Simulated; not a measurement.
System: 1T (CdI2-type) HfS2. Method: dielectric-dependent PBEsol hybrid (PAW).

Run with plane-wave cutoff 460 eV, 9×9×4 k mesh (along the axes of the cell as run), Fermi–Dirac smearing 0.01 eV, exact-exchange fraction 0.106 as found, scalar-relativistic PAW data made under PBE.

Cell (relaxed with PBE-D3(BJ)):

```cif
data_HfS2
_chemical_formula_sum 'Hf1 S2'
_space_group_name_H-M_alt 'P-3m1'
_space_group_IT_number 164
_space_group_name_Hall '-P 3 2"'
_cell_length_a 3.60581
_cell_length_b 3.60581
_cell_length_c 5.76990
_cell_angle_alpha 90.000
_cell_angle_beta 90.000
_cell_angle_gamma 120.000
loop_
_atom_site_label
_atom_site_type_symbol
_atom_site_symmetry_multiplicity
_atom_site_Wyckoff_symbol
_atom_site_fract_x
_atom_site_fract_y
_atom_site_fract_z
_atom_site_occupancy
Hf1 Hf 1 a 0.00000 0.00000 0.00000 1
S1 S 2 d 0.33333 0.66667 0.25241 1
```

Question: Give the computed band gap, smallest direct gap on the k points sampled and direct gap at Γ.

Answer: 
* **band gap**: 1.36 eV
* **smallest direct gap on the k points sampled**: 2.39 eV
* **direct gap at Γ**: 2.43 eV

Measured, for comparison: band gap 1.8 eV (temperature not stated, not corrected to a static lattice, fundamental, indirect, our sources range from 1.80 to 1.96; as tabulated in Rybak et al. (2022), arXiv:2210.12074).

Note: cell and atoms aren't relaxed at this level (pressure -1.0 GPa); the layer spacing is that of PBE-D3(BJ), which includes dispersion.

Spin–orbit coupling is not included.

The computed numbers hold no vibrational or temperature effects.

The program is a quantum-chemistry and plane-wave code.
